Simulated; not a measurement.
# AlF2 (doublet): PBE, BLYP, r2SCAN, PBE0 over a scan of the angle F2–Al1–F3, cc-pVDZ

How well do these functionals follow the top wave-function level for AlF2 (doublet) over a scan of the angle F2–Al1–F3?

Computed with an electronic-structure code, Gaussian basis. Level: cc-pVDZ, all electrons in the functionals.

The runs, in order: PBE, BLYP, r2SCAN, PBE0, at 68.2°; 84.2°; 107.5°; 118.4°; 119.7°; 138.4°; 157.0°; 180.0°.

32 further runs of the same task are left out: 16 for a known fault of the program, 2 for a mislabelled method, 13 that didn't finish, 1 set aside as unsound or not needed.

### 1 The system

The geometry derives from a PBE0/def2-TZVP stationary point (not a proven minimum). One angle is set to the value named; bond lengths are kept.

3 atoms, charge 0, spin multiplicity 2.

Atoms are counted from 1 here; the program's logs count them from 0.

Bond lengths: Al1–F2 1.647 Å, Al1–F3 1.647 Å. Angles: F2–Al1–F3 119.7°.

No dispersion term is added.

The geometry shown and the zero of energy belong to the point 119.7°. The yardstick, UCCSDT(Q), and other wave-function levels (R restricted, U unrestricted, valence and pair active spaces) come from earlier runs.

### 2 PBE, 68.2°

File in.yaml:

```yaml
crystal:
  periodic: [false, false, false]
  atoms:
    - {symbol: Al, position_ang: [0.000000, -0.797274, 0.000000]}
    - {symbol: F, position_ang: [0.000000, 0.566144, -0.923104]}
    - {symbol: F, position_ang: [0.000000, 0.566144, 0.923104]}
basis:
  gaussian: {orbitals: cc-pVDZ}
magnetization: {spin_polarized: true, initial_magnetization: 1}
hamiltonian: {xc: {name: PBE}}
output: {orbitals: {seedname: orbitals}}
```

The run is started by

```bash
$ dft run in.yaml --threads 1 --pin off --events-out ev --progress --plain --max-ram 2393MiB
```

What it wrote, shortened:

```text
Functional definition: PBE
  name "PBE"
  cite "Perdew, Burke & Ernzerhof, Phys. Rev. Lett. 77, 3865 (1996) doi:10.1103/PhysRevLett.77.3865"
  parent pbe
[...]
525 factors; their error is unknown
[...]
mean field -12021.55273373 eV, -441.7839144635 hartree, gradient 1.6e-5 eV, S^2 0.751601; 4 other end points of the search recorded, 0 dependent functions left out
reference -12021.55276803 eV, -441.7839157241 hartree; 16, 15 occupied and 30, 31 virtual orbitals, 525 factors
Total energy: -12021.55276803 eV, -441.7839157241 hartree
```

It took 3.7 s on 1 thread of Arm Neoverse N1, shared host.

From the report: ⟨S²⟩ of the determinant 0.752 (pure doublet: 0.75).

### 3 PBE, 84.2°

File in.yaml:

```yaml
crystal:
  periodic: [false, false, false]
  atoms:
    - {symbol: Al, position_ang: [0.000000, -0.714390, 0.000000]}
    - {symbol: F, position_ang: [0.000000, 0.507289, -1.103871]}
    - {symbol: F, position_ang: [0.000000, 0.507289, 1.103871]}
basis:
  gaussian: {orbitals: cc-pVDZ}
magnetization: {spin_polarized: true, initial_magnetization: 1}
hamiltonian: {xc: {name: PBE}}
output: {orbitals: {seedname: orbitals}}
```

Launched as before.

What it wrote, shortened:

```text
Functional definition: PBE
  name "PBE"
  cite "Perdew, Burke & Ernzerhof, Phys. Rev. Lett. 77, 3865 (1996) doi:10.1103/PhysRevLett.77.3865"
  parent pbe
[...]
525 factors; their error is unknown
[...]
mean field -12023.44512793 eV, -441.8534586675 hartree, gradient 3.9e-6 eV, S^2 0.751174; 0 other end points of the search recorded, 0 dependent functions left out
reference -12023.44516323 eV, -441.8534599650 hartree; 16, 15 occupied and 30, 31 virtual orbitals, 525 factors
Total energy: -12023.44516323 eV, -441.8534599650 hartree
```

It took 1.6 s on 1 thread of Arm Neoverse N1, shared host.

From the report: ⟨S²⟩ of the determinant 0.751 (pure doublet: 0.75).

### 4 PBE, 107.5°

File in.yaml:

```yaml
crystal:
  periodic: [false, false, false]
  atoms:
    - {symbol: Al, position_ang: [0.000000, -0.569325, 0.000000]}
    - {symbol: F, position_ang: [0.000000, 0.404278, -1.327828]}
    - {symbol: F, position_ang: [0.000000, 0.404278, 1.327828]}
basis:
  gaussian: {orbitals: cc-pVDZ}
magnetization: {spin_polarized: true, initial_magnetization: 1}
hamiltonian: {xc: {name: PBE}}
output: {orbitals: {seedname: orbitals}}
```

Same command.

What it wrote, shortened:

```text
Functional definition: PBE
  name "PBE"
  cite "Perdew, Burke & Ernzerhof, Phys. Rev. Lett. 77, 3865 (1996) doi:10.1103/PhysRevLett.77.3865"
  parent pbe
[...]
525 factors; their error is unknown
[...]
mean field -12024.24028756 eV, -441.8826802450 hartree, gradient 6.3e-5 eV, S^2 0.751166; 0 other end points of the search recorded, 0 dependent functions left out
reference -12024.24032303 eV, -441.8826815485 hartree; 16, 15 occupied and 30, 31 virtual orbitals, 525 factors
Total energy: -12024.24032303 eV, -441.8826815485 hartree
```

It took 1.8 s on 1 thread of Arm Neoverse N1, shared host.

From the report: ⟨S²⟩ of the determinant 0.751 (pure doublet: 0.75).

### 5 PBE, 118.4°

File in.yaml:

```yaml
crystal:
  periodic: [false, false, false]
  atoms:
    - {symbol: Al, position_ang: [0.000000, -0.493006, 0.000000]}
    - {symbol: F, position_ang: [0.000000, 0.350083, -1.414295]}
    - {symbol: F, position_ang: [0.000000, 0.350083, 1.414295]}
basis:
  gaussian: {orbitals: cc-pVDZ}
magnetization: {spin_polarized: true, initial_magnetization: 1}
hamiltonian: {xc: {name: PBE}}
output: {orbitals: {seedname: orbitals}}
```

Launched as before.

What it wrote, shortened:

```text
Functional definition: PBE
  name "PBE"
  cite "Perdew, Burke & Ernzerhof, Phys. Rev. Lett. 77, 3865 (1996) doi:10.1103/PhysRevLett.77.3865"
  parent pbe
[...]
525 factors; their error is unknown
[...]
mean field -12024.31962677 eV, -441.8855959071 hartree, gradient 6.2e-6 eV, S^2 0.751232; 0 other end points of the search recorded, 0 dependent functions left out
reference -12024.31966250 eV, -441.8855972203 hartree; 16, 15 occupied and 30, 31 virtual orbitals, 525 factors
Total energy: -12024.31966250 eV, -441.8855972203 hartree
```

Run time: 1.7 s. Hardware: 1 thread of Arm Neoverse N1, shared host.

From the report: ⟨S²⟩ of the determinant 0.751 (pure doublet: 0.75).

### 6 PBE, 119.7°

File in.yaml:

```yaml
crystal:
  periodic: [false, false, false]
  atoms:
    - {symbol: Al, position_ang: [0.000000, -0.483815, 0.000000]}
    - {symbol: F, position_ang: [0.000000, 0.343557, -1.423547]}
    - {symbol: F, position_ang: [0.000000, 0.343557, 1.423547]}
basis:
  gaussian: {orbitals: cc-pVDZ}
magnetization: {spin_polarized: true, initial_magnetization: 1}
hamiltonian: {xc: {name: PBE}}
output: {orbitals: {seedname: orbitals}}
```

Launched as before.

What it wrote, shortened:

```text
Functional definition: PBE
  name "PBE"
  cite "Perdew, Burke & Ernzerhof, Phys. Rev. Lett. 77, 3865 (1996) doi:10.1103/PhysRevLett.77.3865"
  parent pbe
[...]
525 factors; their error is unknown
[...]
mean field -12024.32144568 eV, -441.8856627511 hartree, gradient 6.5e-6 eV, S^2 0.751243; 0 other end points of the search recorded, 0 dependent functions left out
reference -12024.32148148 eV, -441.8856640667 hartree; 16, 15 occupied and 30, 31 virtual orbitals, 525 factors
Total energy: -12024.32148148 eV, -441.8856640667 hartree
```

Wall time 1.7 s (1 thread of Arm Neoverse N1, shared host).

From the report: ⟨S²⟩ of the determinant 0.751 (pure doublet: 0.75).

### 7 PBE, 138.4°

File in.yaml:

```yaml
crystal:
  periodic: [false, false, false]
  atoms:
    - {symbol: Al, position_ang: [0.000000, -0.341905, 0.000000]}
    - {symbol: F, position_ang: [0.000000, 0.242786, -1.539210]}
    - {symbol: F, position_ang: [0.000000, 0.242786, 1.539210]}
basis:
  gaussian: {orbitals: cc-pVDZ}
magnetization: {spin_polarized: true, initial_magnetization: 1}
hamiltonian: {xc: {name: PBE}}
output: {orbitals: {seedname: orbitals}}
```

Launched as before.

What it wrote, shortened:

```text
Functional definition: PBE
  name "PBE"
  cite "Perdew, Burke & Ernzerhof, Phys. Rev. Lett. 77, 3865 (1996) doi:10.1103/PhysRevLett.77.3865"
  parent pbe
[...]
525 factors; their error is unknown
[...]
mean field -12024.21814554 eV, -441.8818665409 hartree, gradient 9.3e-6 eV, S^2 0.751520; 0 other end points of the search recorded, 0 dependent functions left out
reference -12024.21818249 eV, -441.8818678986 hartree; 16, 15 occupied and 30, 31 virtual orbitals, 525 factors
Total energy: -12024.21818249 eV, -441.8818678986 hartree
```

It took 1.7 s on 1 thread of Arm Neoverse N1, shared host.

From the report: ⟨S²⟩ of the determinant 0.752 (pure doublet: 0.75).

From 119.7°: +2.4 kcal/mol.

### 8 PBE, 157.0°

File in.yaml:

```yaml
crystal:
  periodic: [false, false, false]
  atoms:
    - {symbol: Al, position_ang: [0.000000, -0.191956, 0.000000]}
    - {symbol: F, position_ang: [0.000000, 0.136308, -1.613466]}
    - {symbol: F, position_ang: [0.000000, 0.136308, 1.613466]}
basis:
  gaussian: {orbitals: cc-pVDZ}
magnetization: {spin_polarized: true, initial_magnetization: 1}
hamiltonian: {xc: {name: PBE}}
output: {orbitals: {seedname: orbitals}}
```

Same command.

What it wrote, shortened:

```text
Functional definition: PBE
  name "PBE"
  cite "Perdew, Burke & Ernzerhof, Phys. Rev. Lett. 77, 3865 (1996) doi:10.1103/PhysRevLett.77.3865"
  parent pbe
[...]
525 factors; their error is unknown
[...]
mean field -12023.97352610 eV, -441.8728769420 hartree, gradient 1.1e-5 eV, S^2 0.752229; 0 other end points of the search recorded, 0 dependent functions left out
reference -12023.97356349 eV, -441.8728783164 hartree; 16, 15 occupied and 30, 31 virtual orbitals, 525 factors
Total energy: -12023.97356349 eV, -441.8728783164 hartree
```

It took 1.6 s on 1 thread of Arm Neoverse N1, shared host.

From the report: ⟨S²⟩ of the determinant 0.752 (pure doublet: 0.75).

From 119.7°: +8.0 kcal/mol.

### 9 PBE, 180.0°

File in.yaml:

```yaml
crystal:
  periodic: [false, false, false]
  atoms:
    - {symbol: Al, position_ang: [0.000000, 0.000000, 0.000000]}
    - {symbol: F, position_ang: [0.000000, 0.000000, -1.646521]}
    - {symbol: F, position_ang: [0.000000, 0.000000, 1.646521]}
basis:
  gaussian: {orbitals: cc-pVDZ}
magnetization: {spin_polarized: true, initial_magnetization: 1}
hamiltonian: {xc: {name: PBE}}
output: {orbitals: {seedname: orbitals}}
```

Launched as before.

What it wrote, shortened:

```text
Functional definition: PBE
  name "PBE"
  cite "Perdew, Burke & Ernzerhof, Phys. Rev. Lett. 77, 3865 (1996) doi:10.1103/PhysRevLett.77.3865"
  parent pbe
[...]
525 factors; their error is unknown
[...]
mean field -12023.78070260 eV, -441.8657908094 hartree, gradient 4.4e-5 eV, S^2 0.753388; 0 other end points of the search recorded, 0 dependent functions left out
reference -12023.78074034 eV, -441.8657921963 hartree; 16, 15 occupied and 30, 31 virtual orbitals, 525 factors
Total energy: -12023.78074034 eV, -441.8657921963 hartree
```

It took 1.5 s on 1 thread of Arm Neoverse N1, shared host.

From the report: ⟨S²⟩ of the determinant 0.753 (pure doublet: 0.75).

From 119.7°: +12.5 kcal/mol.

### 10 BLYP, 68.2°

File in.yaml:

```yaml
crystal:
  periodic: [false, false, false]
  atoms:
    - {symbol: Al, position_ang: [0.000000, -0.797274, 0.000000]}
    - {symbol: F, position_ang: [0.000000, 0.566144, -0.923104]}
    - {symbol: F, position_ang: [0.000000, 0.566144, 0.923104]}
basis:
  gaussian: {orbitals: cc-pVDZ}
magnetization: {spin_polarized: true, initial_magnetization: 1}
hamiltonian: {xc: {name: BLYP}}
```

Same command.

What it wrote, shortened:

```text
Functional definition: BLYP
  name "BLYP"
  cite "Becke, Phys. Rev. A 38, 3098 (1988) doi:10.1103/PhysRevA.38.3098"
  cite "Lee, Yang & Parr, Phys. Rev. B 37, 785 (1988) doi:10.1103/PhysRevB.37.785"
[...]
525 factors; their error is unknown
[...]
mean field -12030.12615709 eV, -442.0989819606 hartree, gradient 9.3e-6 eV, S^2 0.750970; 4 other end points of the search recorded, 0 dependent functions left out
reference -12030.12641049 eV, -442.0989912728 hartree; 16, 15 occupied and 30, 31 virtual orbitals, 525 factors
Total energy: -12030.12641049 eV, -442.0989912728 hartree
```

Wall time 3.9 s (1 thread of Arm Neoverse N1, shared host).

From the report: ⟨S²⟩ of the determinant 0.751 (pure doublet: 0.75).

### 11 BLYP, 84.2°

File in.yaml:

```yaml
crystal:
  periodic: [false, false, false]
  atoms:
    - {symbol: Al, position_ang: [0.000000, -0.714390, 0.000000]}
    - {symbol: F, position_ang: [0.000000, 0.507289, -1.103871]}
    - {symbol: F, position_ang: [0.000000, 0.507289, 1.103871]}
basis:
  gaussian: {orbitals: cc-pVDZ}
magnetization: {spin_polarized: true, initial_magnetization: 1}
hamiltonian: {xc: {name: BLYP}}
```

The command is unchanged.

What it wrote, shortened:

```text
Functional definition: BLYP
  name "BLYP"
  cite "Becke, Phys. Rev. A 38, 3098 (1988) doi:10.1103/PhysRevA.38.3098"
  cite "Lee, Yang & Parr, Phys. Rev. B 37, 785 (1988) doi:10.1103/PhysRevB.37.785"
[...]
525 factors; their error is unknown
[...]
mean field -12032.03711614 eV, -442.1692084103 hartree, gradient 4.8e-5 eV, S^2 0.750834; 0 other end points of the search recorded, 0 dependent functions left out
reference -12032.03737367 eV, -442.1692178746 hartree; 16, 15 occupied and 30, 31 virtual orbitals, 525 factors
Total energy: -12032.03737367 eV, -442.1692178746 hartree
```

It took 1.6 s on 1 thread of Arm Neoverse N1, shared host.

From the report: ⟨S²⟩ of the determinant 0.751 (pure doublet: 0.75).

### 12 BLYP, 107.5°

File in.yaml:

```yaml
crystal:
  periodic: [false, false, false]
  atoms:
    - {symbol: Al, position_ang: [0.000000, -0.569325, 0.000000]}
    - {symbol: F, position_ang: [0.000000, 0.404278, -1.327828]}
    - {symbol: F, position_ang: [0.000000, 0.404278, 1.327828]}
basis:
  gaussian: {orbitals: cc-pVDZ}
magnetization: {spin_polarized: true, initial_magnetization: 1}
hamiltonian: {xc: {name: BLYP}}
```

Launched as before.

What it wrote, shortened:

```text
Functional definition: BLYP
  name "BLYP"
  cite "Becke, Phys. Rev. A 38, 3098 (1988) doi:10.1103/PhysRevA.38.3098"
  cite "Lee, Yang & Parr, Phys. Rev. B 37, 785 (1988) doi:10.1103/PhysRevB.37.785"
[...]
525 factors; their error is unknown
[...]
mean field -12032.84656720 eV, -442.1989551882 hartree, gradient 3.4e-6 eV, S^2 0.750814; 0 other end points of the search recorded, 0 dependent functions left out
reference -12032.84682319 eV, -442.1989645955 hartree; 16, 15 occupied and 30, 31 virtual orbitals, 525 factors
Total energy: -12032.84682319 eV, -442.1989645955 hartree
```

Run time: 1.6 s. Hardware: 1 thread of Arm Neoverse N1, shared host.

From the report: ⟨S²⟩ of the determinant 0.751 (pure doublet: 0.75).

### 13 BLYP, 118.4°

File in.yaml:

```yaml
crystal:
  periodic: [false, false, false]
  atoms:
    - {symbol: Al, position_ang: [0.000000, -0.493006, 0.000000]}
    - {symbol: F, position_ang: [0.000000, 0.350083, -1.414295]}
    - {symbol: F, position_ang: [0.000000, 0.350083, 1.414295]}
basis:
  gaussian: {orbitals: cc-pVDZ}
magnetization: {spin_polarized: true, initial_magnetization: 1}
hamiltonian: {xc: {name: BLYP}}
```

Same command.

What it wrote, shortened:

```text
Functional definition: BLYP
  name "BLYP"
  cite "Becke, Phys. Rev. A 38, 3098 (1988) doi:10.1103/PhysRevA.38.3098"
  cite "Lee, Yang & Parr, Phys. Rev. B 37, 785 (1988) doi:10.1103/PhysRevB.37.785"
[...]
525 factors; their error is unknown
[...]
mean field -12032.92873492 eV, -442.2019747964 hartree, gradient 3.3e-5 eV, S^2 0.750849; 0 other end points of the search recorded, 0 dependent functions left out
reference -12032.92899047 eV, -442.2019841877 hartree; 16, 15 occupied and 30, 31 virtual orbitals, 525 factors
Total energy: -12032.92899047 eV, -442.2019841877 hartree
```

Run time: 1.5 s. Hardware: 1 thread of Arm Neoverse N1, shared host.

From the report: ⟨S²⟩ of the determinant 0.751 (pure doublet: 0.75).

### 14 BLYP, 119.7°

File in.yaml:

```yaml
crystal:
  periodic: [false, false, false]
  atoms:
    - {symbol: Al, position_ang: [0.000000, -0.483815, 0.000000]}
    - {symbol: F, position_ang: [0.000000, 0.343557, -1.423547]}
    - {symbol: F, position_ang: [0.000000, 0.343557, 1.423547]}
basis:
  gaussian: {orbitals: cc-pVDZ}
magnetization: {spin_polarized: true, initial_magnetization: 1}
hamiltonian: {xc: {name: BLYP}}
```

Launched as before.

What it wrote, shortened:

```text
Functional definition: BLYP
  name "BLYP"
  cite "Becke, Phys. Rev. A 38, 3098 (1988) doi:10.1103/PhysRevA.38.3098"
  cite "Lee, Yang & Parr, Phys. Rev. B 37, 785 (1988) doi:10.1103/PhysRevB.37.785"
[...]
525 factors; their error is unknown
[...]
mean field -12032.93076089 eV, -442.2020492494 hartree, gradient 3.5e-6 eV, S^2 0.750855; 0 other end points of the search recorded, 0 dependent functions left out
reference -12032.93101661 eV, -442.2020586468 hartree; 16, 15 occupied and 30, 31 virtual orbitals, 525 factors
Total energy: -12032.93101661 eV, -442.2020586468 hartree
```

It took 1.5 s on 1 thread of Arm Neoverse N1, shared host.

From the report: ⟨S²⟩ of the determinant 0.751 (pure doublet: 0.75).

(Continued in part 2 of 3.)
